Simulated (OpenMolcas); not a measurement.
**A workflow on NH (imidogen)**

We compute a single-point energy (UHF/6-31G*), then a single-point energy (CASSCF(4,4)/6-31G*), then a single-point energy (CASPT2(4,4)/6-31G*), then a single-point energy (SC-NEVPT2(4,4)/6-31G*), then the energy (MRCI(4,4)/6-31G*) of NH (imidogen). 

The calculation is run with OpenMolcas 26.06.

1 further run of the same task is left out (set aside as unsound or not needed).

**Experimental background.**

Q: What is the bond length?
A: The isotope-independent Born–Oppenheimer equilibrium distance is 103.606721 ± 0.000013 pm, derived from a Dunham analysis of rotational and ro-vibrational data for NH, ¹⁵NH, ND and ¹⁵ND [1].

Q: What are the rotational constants of ¹⁵ND?
A: Millimetre and submillimetre-wave spectroscopy of a discharge in ¹⁵N₂, D₂ and argon, in a cell cooled by liquid nitrogen, gives B₀ = 261083.4809 ± 0.0096 MHz and B₁ = 253597.797 ± 0.024 MHz, with 1σ statistical errors [1]. Zero-point motion places B₀ about 1.4 % below the equilibrium constant, as half the step from B₀ to B₁ shows.

Q: How large is the spin-spin splitting?
A: For ¹⁵ND in v = 0, the same spectra give the electron spin-spin parameter λ₀ = 27544.852 ± 0.022 MHz [1]; the zero-field splitting D is 2λ.

Q: What are the hyperfine constants?
A: In v = 0 of ¹⁵ND, the Fermi contact constants b_F are −26.519 ± 0.020 MHz for ¹⁵N and −10.062 ± 0.021 MHz for D, and the dipolar constants c are 95.154 ± 0.056 MHz and 14.236 ± 0.078 MHz [1]. The deuterium quadrupole coupling eQq is 0.271 ± 0.093 MHz [1], so its 1σ error is about a third of the value.

Q: Where does NH emit?
A: A peak at 336.0 nm in the optical emission of an Ar/H₂/N₂ hollow cathode discharge is attributed, with reference to earlier work, to the A ³Π–X ³Σ⁻ band [2]. It is the position of an emission band, not a vertical excitation energy.

Sources

[1] "The rotational spectrum of $^{15}$ND. Isotopic-independent Dunham-type analysis of the imidogen radical" (2018, arXiv:1811.02370)
[2] "Generation of Ammonia in a Pulsed Hollow Cathode Discharge Operated in an Ar/H2/N2 Gas Mixture Detected by Fourier Transform Infrared" (2024, doi:10.1021/acssuschemeng.4c08054)

The runs below aren't set against these values.

## (1) Starting point

NH has 2 atoms, charge 0, and is taken as a triplet. SMILES: `[NH]`. The N1–H2 distance was set to 2.591 Å, away from the relaxed value.

## (2) A single-point energy at UHF/6-31G(d) (spherical functions) (run 1)

step1.input reads:

```
>>> EXPORT MOLCAS_PRINT=2

&GATEWAY
 BasLib = $CurrDir
 Coord
 2
 angstrom
 N        0.000000       0.000000      -1.554290
 H        0.000000       0.000000       1.036210
 Basis = 6-31Gs
 Group = NoSym

&SEWARD

&SCF
 UHF
 Spin = 3
 Scramble = 0.25
 PrOrbitals = 1 1
```

The basis set 6-31G* is read from a file made from the Basis Set Exchange's data (not shown).

Command:

```bash
$ export MOLCAS_MEM=1860
$ pymolcas step1.input > step1.log
```

Standard output:

```text
--- Start Module: gateway ---
[...]
--- Stop Module: gateway /rc=_RC_ALL_IS_WELL_ ---
--- Start Module: seward ---
[...]
      Basis functions           16
--- Stop Module: seward /rc=_RC_ALL_IS_WELL_ ---
--- Start Module: scf ---
[...]
       Convergence after  14 Iterations
[...]
::    Total SCF energy                                -54.8832466464
[...]
      Total spin, S                                     1.2983617373
[...]
      Total electronic charge=    8.000000
      Total            charge=   -0.000000
[...]
      Dipole Moment (debye):
      Origin of the operator (angstrom)=    0.0000    0.0000   -1.3804
                   X=  2.9927E-08               Y=  3.6171E-08               Z=  1.3547E-02           Total=  1.3547E-02
      Quadrupole Moment (debye*angstrom):
[...]
--- Stop Module: scf /rc=_RC_ALL_IS_WELL_ ---
[...]
```

It took 1.6 s on 1 thread of Arm Neoverse V1, shared host; peak memory 0.37 GiB.

## (3) A single-point energy at CASSCF(4,4)/6-31G(d) (spherical functions) (run 2)

step2.inp reads:

```
&GATEWAY
 BasLib=$CurrDir
 Coord
 2
 angstrom
 N        0.000000       0.000000      -1.554290
 H        0.000000       0.000000       1.036210
 Basis=6-31Gs
 Group=NoSym

&SEWARD

&RASSCF
 FileOrb=$CurrDir/step1.UnaOrb
 Spin=3
 Nactel=4 0 0
 Inactive=2
 Ras2=4
 OrbListing=Nothing
```

The basis set 6-31G* is read from a file made from the Basis Set Exchange's data (not shown).

Command:

```bash
$ export MOLCAS_MEM=1860
$ pymolcas step2.inp > step2.log
```

Standard output:

```text
--- Start Module: gateway ---
[...]
--- Stop Module: gateway /rc=_RC_ALL_IS_WELL_ ---
--- Start Module: seward ---
[...]
      Basis functions           16
--- Stop Module: seward /rc=_RC_ALL_IS_WELL_ ---
--- Start Module: rasscf ---
[...]
      Number of active orbitals                  4
[...]
      Spin quantum number                      1.0
[...]
      Active orbitals                            4
[...]
      Number of CSFs                            15
[...]
      Number of root(s) required                 1
[...]
      Convergence after  7 iterations
[...]
      printout of CI-coefficients larger than  0.05 for root  1
      energy=     -54.881650
      conf/sym  1111     Coeff  Weight
             1  2uu0  -0.67252 0.45229
             6  uduu   0.38375 0.14726
             9  uudu  -0.22156 0.04909
            10  uuud  -0.31333 0.09817
            15  0uu2   0.50318 0.25319
      Natural orbitals and occupation numbers for root  1
      sym 1:   1.199095   1.000000   1.000000   0.800905
      ************************************************************************************************************************
      *                                                    Final results                                                     *
[...]
::    RASSCF root number  1 Total energy:    -54.88164956
[...]
      Total electronic charge=    8.000000
      Total            charge=   -0.000000
[...]
      Dipole Moment (debye):
      Origin of the operator (angstrom)=    0.0000    0.0000   -1.3804
                   X= -3.3611E-08               Y= -4.0075E-08               Z=  2.6719E-02           Total=  2.6719E-02
      Quadrupole Moment (debye*angstrom):
[...]
--- Stop Module: rasscf /rc=_RC_ALL_IS_WELL_ ---
[...]
```

It took 1.6 s on 1 thread of Arm Neoverse V1, shared host; peak memory 0.37 GiB.

## (4) The energy at CASPT2(4,4)/6-31G(d) (spherical functions) (run 3)

step3.inp reads:

```
>>> EXPORT MOLCAS_PRINT=2
&GATEWAY
BasLib
$CurrDir
Coord
2
angstrom
N        0.000000       0.000000      -1.554290
H        0.000000       0.000000       1.036210
Basis
6-31Gs
Group
NoSym
&SEWARD
&RASSCF
FileOrb
$CurrDir/step2.RasOrb
Spin
3
Nactel
4 0 0
Inactive
2
Ras2
4
OrbListing
Nothing
&CASPT2
Imaginary
0.1
Frozen
1
```

The basis set 6-31G* is read from a file made from the Basis Set Exchange's data (not shown).

Command:

```bash
$ export MOLCAS_MEM=1860
$ pymolcas step3.inp > step3.log
```

Standard output:

```text
--- Start Module: gateway ---
[...]
--- Stop Module: gateway /rc=_RC_ALL_IS_WELL_ ---
[...]
      Basis functions           16
[...]
--- Start Module: rasscf ---
[...]
      Number of active orbitals                  4
[...]
      Spin quantum number                      1.0
[...]
      Active orbitals                            4
[...]
      Number of CSFs                            15
[...]
      Number of root(s) required                 1
[...]
      Convergence after  4 iterations
[...]
      printout of CI-coefficients larger than  0.05 for root  1
      energy=     -54.881650
      conf/sym  1111     Coeff  Weight
             1  2uu0  -0.67252 0.45229
             6  uduu   0.38375 0.14726
             9  uudu  -0.22156 0.04909
            10  uuud  -0.31333 0.09817
            15  0uu2   0.50318 0.25319
      Natural orbitals and occupation numbers for root  1
      sym 1:   1.199095   1.000000   1.000000   0.800905
      ************************************************************************************************************************
      *                                                    Final results                                                     *
[...]
::    RASSCF root number  1 Total energy:    -54.88164956
[...]
      Total electronic charge=    8.000000
      Total            charge=   -0.000000
[...]
      Dipole Moment (debye):
      Origin of the operator (angstrom)=    0.0000    0.0000   -1.3804
                   X= -5.0848E-09               Y= -6.0623E-09               Z=  2.6716E-02           Total=  2.6716E-02
      Quadrupole Moment (debye*angstrom):
[...]
--- Stop Module: rasscf /rc=_RC_ALL_IS_WELL_ ---
--- Start Module: caspt2 ---
[...]
 ###    WARNING: User changed nr of frozen orbitals.                         ###
 ###############################################################################
[...]
      E2 (Variational):          -0.0778666273
      Total energy:             -54.9595161851
[...]
      Reference weight:           0.97633
[...]
::    CASPT2 Root  1     Total energy:    -54.95951619
[...]
--- Stop Module: caspt2 /rc=_RC_ALL_IS_WELL_ ---
[...]
```

It took 1.7 s on 1 thread of Arm Neoverse V1, shared host; peak memory 0.37 GiB.

## (5) A single-point energy at SC-NEVPT2(4,4)/6-31G(d) (spherical functions) (run 4)

step4.inp reads:

```
&gateway
baslib=$CurrDir
coord
2
angstrom
N        0.000000       0.000000      -1.554290
H        0.000000       0.000000       1.036210
basis=6-31Gs
group=NoSym
&seward
&rasscf
fileorb=$CurrDir/step2.RasOrb
spin=3
nactel=4 0 0
inactive=2
ras2=4
orblisting=Nothing
&caspt2
sc-nevpt2
frozen=1
```

The basis set 6-31G* is read from a file made from the Basis Set Exchange's data (not shown).

Command:

```bash
$ export MOLCAS_MEM=1860
$ pymolcas step4.inp > step4.log
```

Standard output:

```text
--- Start Module: gateway ---
[...]
--- Stop Module: gateway /rc=_RC_ALL_IS_WELL_ ---
[...]
      Basis functions           16
[...]
--- Start Module: rasscf ---
[...]
      Number of active orbitals                  4
[...]
      Spin quantum number                      1.0
[...]
      Active orbitals                            4
[...]
      Number of CSFs                            15
[...]
      Number of root(s) required                 1
[...]
      Convergence after  4 iterations
[...]
      printout of CI-coefficients larger than  0.05 for root  1
      energy=     -54.881650
      conf/sym  1111     Coeff  Weight
             1  2uu0  -0.67252 0.45229
             6  uduu   0.38375 0.14726
             9  uudu  -0.22156 0.04909
            10  uuud  -0.31333 0.09817
            15  0uu2   0.50318 0.25319
      Natural orbitals and occupation numbers for root  1
      sym 1:   1.199095   1.000000   1.000000   0.800905
      ************************************************************************************************************************
      *                                                    Final results                                                     *
[...]
::    RASSCF root number  1 Total energy:    -54.88164956
[...]
      Total electronic charge=    8.000000
      Total            charge=   -0.000000
[...]
      Dipole Moment (debye):
      Origin of the operator (angstrom)=    0.0000    0.0000   -1.3804
                   X= -5.0848E-09               Y= -6.0623E-09               Z=  2.6716E-02           Total=  2.6716E-02
      Quadrupole Moment (debye*angstrom):
[...]
--- Stop Module: rasscf /rc=_RC_ALL_IS_WELL_ ---
--- Start Module: caspt2 ---
[...]
 ###    WARNING: User changed nr of frozen orbitals.                         ###
 ###############################################################################
[...]
      E2 (Variational):          -0.0740561522
[...]
      E2 (Variational):          -0.0740289862
      Total energy:             -54.9556785441
[...]
      Reference weight:           0.97858
[...]
::    SC-NEVPT2 Root  1     Total energy:    -54.95567854
[...]
--- Stop Module: caspt2 /rc=_RC_ALL_IS_WELL_ ---
[...]
```

Run time: 1.7 s. Hardware: 1 thread of Arm Neoverse V1, shared host; peak memory 0.37 GiB.

## (6) The energy at MRCI(4,4)/6-31G(d) (spherical functions) (run 5)

step5.inp reads:

```
* HN MRCI

&GATEWAY
 BasLib = $CurrDir
 Coord
 2
 angstrom
 N        0.000000       0.000000      -1.554290
 H        0.000000       0.000000       1.036210
 Basis = 6-31Gs
 Group = NoSym

&SEWARD

&RASSCF
 FileOrb = $CurrDir/step2.RasOrb
 Spin = 3
 Nactel = 4 0 0
 Inactive = 2
 Ras2 = 4
 OrbListing = Nothing

&MOTRA
 LumOrb
 Frozen = 1

&GUGA
 Electrons = 6
 Spin = 3
 Inactive = 1
 Active = 4
 CIAll = 1

&MRCI
 SDCI
```

The basis set 6-31G* is read from a file made from the Basis Set Exchange's data (not shown).

Command:

```bash
$ export MOLCAS_MEM=1860
$ pymolcas step5.inp > step5.log
```

Standard output:

```text
--- Start Module: gateway ---
[...]
--- Stop Module: gateway /rc=_RC_ALL_IS_WELL_ ---
[...]
      Basis functions           16
[...]
      Number of active orbitals                  4
[...]
      Spin quantum number                      1.0
[...]
      Active orbitals                            4
[...]
      Number of CSFs                            15
[...]
      Number of root(s) required                 1
[...]
      Convergence after  4 iterations
[...]
      printout of CI-coefficients larger than  0.05 for root  1
      energy=     -54.881650
      conf/sym  1111     Coeff  Weight
             1  2uu0  -0.67252 0.45229
             6  uduu   0.38375 0.14726
             9  uudu  -0.22156 0.04909
            10  uuud  -0.31333 0.09817
            15  0uu2   0.50318 0.25319
      Natural orbitals and occupation numbers for root  1
      sym 1:   1.199095   1.000000   1.000000   0.800905
      ************************************************************************************************************************
      *                                                    Final results                                                     *
[...]
::    RASSCF root number  1 Total energy:    -54.88164956
[...]
      Dipole Moment (debye):
      Origin of the operator (angstrom)=    0.0000    0.0000   -1.3804
                   X= -5.0848E-09               Y= -6.0623E-09               Z=  2.6716E-02           Total=  2.6716E-02
      Quadrupole Moment (debye*angstrom):
[...]
      *** WARNING: Default frozen orbitals is overwritten by user input.
      *** Default values:   1
[...]
--- Start Module: guga ---
[...]
--- Stop Module: guga /rc=_RC_ALL_IS_WELL_ ---
--- Start Module: mrci ---
[...]
       (But an ACPF correction will be computed)
       USE THE DEFAULT ACPF G-VALUE GFAC=  0.33333333333333331
[...]
                      CI ENERGY:   -54.97082021
[...]
                ACPF CORRECTION:    -0.00187726
[...]
      Total electronic charge=    8.000000
      Total            charge=    0.000000
[...]
     ACPF CORRECTION:     -0.00187726
[...]
  CI State   1     Total energy:    -54.97082021     QDav:     -0.00284584     QACPF:     -0.00187726
[...]
--- Stop Module: mrci /rc=_RC_ALL_IS_WELL_ ---
[...]
```

Run time: 1.8 s. Hardware: 1 thread of Arm Neoverse V1, shared host; peak memory 0.37 GiB.

## (7) What came out

| quantity | value |
| --- | --- |
| run 1, UHF/6-31G*: total energy | -54.88325 Eh |
| run 1, UHF/6-31G*: dipole moment | 0.01 D |
| run 1, UHF/6-31G*: HOMO energy (highest over α and β) | -13.50 eV |
| run 1, UHF/6-31G*: LUMO energy (lowest over α and β) | 2.69 eV |
| run 1, UHF/6-31G*: ⟨S²⟩ | 2.984 |
| run 2, CASSCF(4,4)/6-31G*: total energy | -54.88165 Eh |
| run 2, CASSCF(4,4)/6-31G*: dipole moment (CASSCF density) | 0.03 D |
| run 3, CASPT2(4,4)/6-31G*: total energy | -54.95952 Eh |
| run 3, CASPT2(4,4)/6-31G*: dipole moment (CASSCF density) | 0.03 D |
| run 4, SC-NEVPT2(4,4)/6-31G*: total energy | -54.95568 Eh |
| run 4, SC-NEVPT2(4,4)/6-31G*: dipole moment (CASSCF density) | 0.03 D |
| run 5, MRCI(4,4)/6-31G*: total energy | -54.97082 Eh |
| run 5, MRCI(4,4)/6-31G*: dipole moment (CASSCF density) | 0.03 D |

**Reading.** ⟨S²⟩ (run 1, UHF/6-31G*) is 2.98 where a pure triplet has 2.00: the reference is spin-contaminated.
